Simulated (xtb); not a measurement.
xtb input (GFN1-xTB):

```bash
xtb mol.xyz --gfn 1 --sp --chrg 1 --uhf 0
```
mol.xyz:
```
2

C     -0.00000000    -0.00000000    -0.16250200
H      0.00000000     0.00000000     0.97501202
```

Output:

```
-----------------------------------------------------------
     |                   =====================                   |
     |                           x T B                           |
     |                   =====================                   |
     |                         S. Grimme                         |
     |          Mulliken Center for Theoretical Chemistry        |
     |                    University of Bonn                     |
      -----------------------------------------------------------

   xtb is free software: you can redistribute it and/or modify it under
   the terms of the GNU Lesser General Public License as published by
   the Free Software Foundation, either version 3 of the License, or
   (at your option) any later version.

   xtb is distributed in the hope that it will be useful,
   but WITHOUT ANY WARRANTY; without even the implied warranty of
   MERCHANTABILITY or FITNESS FOR A PARTICULAR PURPOSE.  See the
   GNU Lesser General Public License for more details.

   Cite this work as:
   * C. Bannwarth, E. Caldeweyher, S. Ehlert, A. Hansen, P. Pracht,
     J. Seibert, S. Spicher, S. Grimme, WIREs Comput. Mol. Sci., 2020, 11,
     e01493. DOI: 10.1002/wcms.1493

   for GFN2-xTB:
   * C. Bannwarth, S. Ehlert and S. Grimme., J. Chem. Theory Comput., 2019,
     15, 1652-1671. DOI: 10.1021/acs.jctc.8b01176
   for GFN1-xTB:
   * S. Grimme, C. Bannwarth, P. Shushkov, J. Chem. Theory Comput., 2017,
     13, 1989-2009. DOI: 10.1021/acs.jctc.7b00118
   for GFN0-xTB:
   * P. Pracht, E. Caldeweyher, S. Ehlert, S. Grimme, ChemRxiv, 2019, preprint.
     DOI: 10.26434/chemrxiv.8326202.v1
   for GFN-FF:
   * S. Spicher and S. Grimme, Angew. Chem. Int. Ed., 2020, 59, 15665-15673.
     DOI: 10.1002/anie.202004239

   for ALPB and GBSA implicit solvation:
   * S. Ehlert, M. Stahn, S. Spicher, S. Grimme, J. Chem. Theory Comput.,
     2021, 17, 4250-4261. DOI: 10.1021/acs.jctc.1c00471

   for ddCOSMO and CPCM-X implicit solvation:
   * M. Stahn, S. Ehlert, S. Grimme, J. Phys. Chem. A,
     2023, XX, XXXX-XXXX. DOI: 10.1021/acs.jpca.3c04382

   for DFT-D4:
   * E. Caldeweyher, C. Bannwarth and S. Grimme, J. Chem. Phys., 2017,
     147, 034112. DOI: 10.1063/1.4993215
   * E. Caldeweyher, S. Ehlert, A. Hansen, H. Neugebauer, S. Spicher,
     C. Bannwarth and S. Grimme, J. Chem. Phys., 2019, 150, 154122.
     DOI: 10.1063/1.5090222
   * E. Caldeweyher, J.-M. Mewes, S. Ehlert and S. Grimme, Phys. Chem. Chem. Phys.
     2020, 22, 8499-8512. DOI: 10.1039/D0CP00502A

   for sTDA-xTB:
   * S. Grimme and C. Bannwarth, J. Chem. Phys., 2016, 145, 054103.
     DOI: 10.1063/1.4959605

   in the mass-spec context:
   * V. Asgeirsson, C. Bauer and S. Grimme, Chem. Sci., 2017, 8, 4879.
     DOI: 10.1039/c7sc00601b
   * J. Koopman and S. Grimme, ACS Omega 2019, 4, 12, 15120-15133.
     DOI: 10.1021/acsomega.9b02011

   for metadynamics refer to:
   * S. Grimme, J. Chem. Theory Comput., 2019, 155, 2847-2862
     DOI: 10.1021/acs.jctc.9b00143

   for SPH calculations refer to:
   * S. Spicher and S. Grimme, J. Chem. Theory Comput., 2021, 17, 1701-1714
     DOI: 10.1021/acs.jctc.0c01306

   for ONIOM refer to:
   * C. Plett, A. Katbashev, S. Ehlert, S. Grimme, M. Bursch,
     Phys. Chem. Chem. Phys., 2023, 25, 17860-17868. DOI: 10.1039/D3CP02178E

   for DIPRO refer to:
   * J. Kohn, N. Gildemeister, S. Grimme, D. Fazzi, A. Hansen,
     J. Chem. Phys., 2023, just accepted.

   for PTB refer to:
   * S. Grimme, M. Mueller, A. Hansen, J. Chem. Phys., 2023, 158, 124111.
     DOI: 10.1063/5.0137838

   with help from (in alphabetical order)
   P. Atkinson, C. Bannwarth, F. Bohle, G. Brandenburg, E. Caldeweyher
   M. Checinski, S. Dohm, S. Ehlert, S. Ehrlich, I. Gerasimov, C. Hölzer
   A. Katbashev, J. Kohn, J. Koopman, C. Lavigne, S. Lehtola, F. März, M. Müller,
   F. Musil, H. Neugebauer, J. Pisarek, C. Plett, P. Pracht, F. Pultar,
   J. Seibert, P. Shushkov, S. Spicher, M. Stahn, M. Steiner, T. Strunk,
   J. Stückrath, T. Rose, and J. Unsleber

   ID    Z sym.   atoms
    1    6 C      1
    2    1 H      2

           -------------------------------------------------
          |                Calculation Setup                |
           -------------------------------------------------

           -------------------------------------------------
          |                 G F N 1 - x T B                 |
           -------------------------------------------------

        Reference                      10.1021/acs.jctc.7b00118
      * Hamiltonian:
        H0-scaling (s, p, d)           1.850000    2.250000    2.000000
        zeta-weighting                 0.000000
      * Dispersion:
        s8                             2.400000
        a1                             0.630000
        a2                             5.000000
        s9                             0.000000
      * Repulsion:
        kExp                           1.500000
        rExp                           1.000000
      * Coulomb:
        alpha                          2.000000
        third order                    atomic
        anisotropic                    false
      * Halogen bond correction:
        rad-scale                      1.300000
        damping                        0.440000

          ...................................................
          :                      SETUP                      :
          :.................................................:
          :  # basis functions                   6          :
          :  # atomic orbitals                   6          :
          :  # shells                            4          :
          :  # electrons                         4          :
          :  # halogen bonds                     0          :
          :  max. iterations                   250          :
          :  Hamiltonian                  GFN1-xTB          :
          :  restarted?                      false          :
          :  GBSA solvation                  false          :
          :  PC potential                    false          :
          :  electronic temp.          300.0000000     K    :
          :  accuracy                    1.0000000          :
          :  -> integral cutoff          0.2500000E+02      :
          :  -> integral neglect         0.1000000E-07      :
          :  -> SCF convergence          0.1000000E-05 Eh   :
          :  -> wf. convergence          0.2000000E-04 e    :
          :  Broyden damping             0.4000000          :
          :  net charge                          1          :
          :  unpaired electrons                  0          :
          ...................................................

 iter      E             dE          RMSdq      gap      omega  full diag
   1     -1.7773211 -0.177732E+01  0.279E+00    1.80       0.0  T
   2     -1.7830326 -0.571140E-02  0.111E+00    1.65       1.0  T
   3     -1.7833712 -0.338637E-03  0.351E-01    1.59       1.0  T
   4     -1.7833789 -0.772278E-05  0.245E-03    1.60      28.8  T
   5     -1.7833789 -0.265671E-08  0.109E-05    1.60    6508.6  T
   6     -1.7833789 -0.321965E-13  0.578E-06    1.60   12233.5  T

   *** convergence criteria satisfied after 6 iterations ***

         #    Occupation            Energy/Eh            Energy/eV
      -------------------------------------------------------------
         1        2.0000           -1.0216978             -27.8018
         2        2.0000           -0.9074817             -24.6938 (HOMO)
         3                         -0.8487014             -23.0943 (LUMO)
         4                         -0.8487014             -23.0943
         5                         -0.4641403             -12.6299
         6                         -0.1908319              -5.1928
      -------------------------------------------------------------
                  HL-Gap            0.0587803 Eh            1.5995 eV
             Fermi-level           -0.8784095 Eh          -23.9027 eV

 SCC (total)                   0 d,  0 h,  0 min,  0.001 sec
 SCC setup                      ...        0 min,  0.000 sec (  7.083%)
 Dispersion                     ...        0 min,  0.000 sec (  2.878%)
 classical contributions        ...        0 min,  0.000 sec (  1.121%)
 integral evaluation            ...        0 min,  0.000 sec ( 16.075%)
 iterations                     ...        0 min,  0.001 sec ( 52.442%)
 molecular gradient             ...        0 min,  0.000 sec ( 12.948%)
 printout                       ...        0 min,  0.000 sec (  6.724%)

         :::::::::::::::::::::::::::::::::::::::::::::::::::::
         ::                     SUMMARY                     ::
         :::::::::::::::::::::::::::::::::::::::::::::::::::::
         :: total energy              -1.772044745813 Eh    ::
         :: gradient norm              0.008113942144 Eh/a0 ::
         :: HOMO-LUMO gap              1.599494282528 eV    ::
         ::.................................................::
         :: SCC energy                -1.783378913814 Eh    ::
         :: -> electrostatic           0.218970197418 Eh    ::
         :: repulsion energy           0.011429152754 Eh    ::
         :: dispersion energy         -0.000094984752 Eh    ::
         :: halogen bond corr.         0.000000000000 Eh    ::
         :: add. restraining           0.000000000000 Eh    ::
         :: total charge               1.000000000000 e     ::
         :::::::::::::::::::::::::::::::::::::::::::::::::::::

           -------------------------------------------------
          |                Property Printout                |
           -------------------------------------------------

    * Orbital Energies and Occupations

         #    Occupation            Energy/Eh            Energy/eV
      -------------------------------------------------------------
         1        2.0000           -1.0216978             -27.8018
         2        2.0000           -0.9074817             -24.6938 (HOMO)
         3                         -0.8487014             -23.0943 (LUMO)
         4                         -0.8487014             -23.0943
         5                         -0.4641403             -12.6299
         6                         -0.1908319              -5.1928
      -------------------------------------------------------------
                  HL-Gap            0.0587803 Eh            1.5995 eV
             Fermi-level           -0.8784095 Eh          -23.9027 eV

  Mulliken/CM5 charges         n(s)   n(p)   n(d)
     1C     0.72833  0.68585   1.808  1.464  0.000
     2H     0.27167  0.31415   0.728  0.000  0.000

Wiberg/Mayer (AO) data.
largest (>0.10) Wiberg bond orders for each atom

 ---------------------------------------------------------------------------
     #   Z sym  total        # sym  WBO       # sym  WBO       # sym  WBO
 ---------------------------------------------------------------------------
     1   6 C    0.941 --     2 H    0.941
     2   1 H    0.941 --     1 C    0.941
 ---------------------------------------------------------------------------

Topologies differ in total number of bonds
Writing topology from bond orders to xtbtopo.mol

 dipole moment from electron density (au)
     X       Y       Z
  -0.0000   0.0000   0.6948  total (Debye):    1.766

           -------------------------------------------------
          | TOTAL ENERGY               -1.772044745813 Eh   |
          | GRADIENT NORM               0.008113942144 Eh/α |
          | HOMO-LUMO GAP               1.599494282528 eV   |
           -------------------------------------------------

------------------------------------------------------------------------
------------------------------------------------------------------------
 total:
Note: The following floating-point exceptions are signalling: IEEE_DENORMAL
normal termination of xtb
 SCF:
```
